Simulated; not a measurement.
**Property card for MnPt**

MnPt:
```xyz
4
Lattice="4.0079 0.0000 0.0000 0.0000 4.0079 0.0000 0.0000 0.0000 3.6600" Properties=species:S:1:pos:R:3 pbc="T T T"
Mn     0.0000     0.0000     0.0000
Mn     2.0039     2.0039     0.0000
Pt     2.0039     0.0000     1.8300
Pt     0.0000     2.0039     1.8300
```
The run is spin-polarised; directions of the spins, atom by atom: ↑ ↓ 0 0.

Space group P4/mmm (No. 123), L1₀ or tetragonal B2; conventional cell a = b = 2.8340 Å, c = 3.6600 Å, α = β = γ = 90.00°.

Method: plane-wave PAW r²SCAN. Geometry: relaxed at this level of theory. Other levels are named where they apply.

### Cell and energy

```
Property                                                      Result
-----------------------------------------------------  -------------
Volume per atom                                             14.70 Å³
Density                                                  14.12 g/cm³
Formation energy from the elements (no fitted shifts)  -0.76 eV/atom
```

### Electronic structure

```
Property                                                                    Result
------------------------------------  --------------------------------------------
Electronic character                                             metallic (no gap)
Density of states at the Fermi level  0.08 states/eV per atom (mean over ±0.08 eV)
```

### Magnetism

```
Property                    Value
--------------  -----------------
Magnetic order  antiferromagnetic
Net moment       0.00 μB per atom
```

### Mechanics

```
Item                                   Result
----------------------------------  ---------
Bulk modulus (Birch–Murnaghan fit)  1790 kbar
Pressure derivative B′                    5.0
```

### Charges

```
Property                      Value
-------------  --------------------
Bader charges  Mn +0.96, Pt -0.96 e
```

Measured values beside these (the calculation is for a static lattice, so differences also hold thermal and zero-point effects unless the basis says static lattice):

| quantity | measured | r²SCAN | basis and source |
|---|---|---|---|
| ΔH_f (eV/atom) | -0.56 | -0.76 | room temperature; 298 K; as given in Amanda Wang, Ryan Kingsbury, Matthew McDermott et al., Scientific Reports (2021), doi:10.1038/s41598-021-94550-5 |

The start of the workflow was typed in or built on a structure type; the Crystallography Open Database files this formula in space group No. 123, but the cells were not matched. Its standing as an ambient phase is unchecked. The r²SCAN relaxation kept the symmetry of its start, as lowered by the spin order; whether a distortion lowers the energy is not shown. Magnetic state: antiferromagnetic, chosen from 5 collinear starts compared on coarse meshes (ties went to the first, and starts can fall back to one state), not a proven ground state. Other orbital occupations within this spin state were not tried. For itinerant 3d metals, meta-GGAs of the SCAN family and hybrids are commonly reported to give too large moments. Point labels and valley counts follow the cell and symmetry of the run, lower than the named group. Axis ratios of metals converge slowly with the k-mesh, so a and c are less sure than the volume. The references are the lowest solids computed at this level, not always the standard phases. The manganese reference at this level is a Cmcm phase, not α-Mn. Spin–orbit coupling is left out wherever it is not named.

Potentials: the later of the program's two PAW sets.
